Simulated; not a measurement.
Task: BN (wurtzite, space group No. 186) is relaxed with the unnamed program at the PBE level (PAW). What lattice parameters of the conventional cell result?

Result: a = 2.555 Å, c = 4.224 Å.

Task: Is it a metal or does it have a gap at this level?

Result: A gap of 5.23 eV, indirect.

Measured, for comparison: a (Å) 2.550 [temperature not stated; as given in K. Doll, J. C. Schön, M. Jansen, Physical Review B (2008), arXiv:0810.5476] against 2.555; c (Å) 4.200 [temperature not stated; as given in K. Doll, J. C. Schön, M. Jansen, Physical Review B (2008), arXiv:0810.5476] against 4.224. The calculation is for a static lattice.

Space group P6_3mc (wurtzite). The PBE relaxation kept the symmetry of its start.

Potentials: the later of the program's two PAW sets.
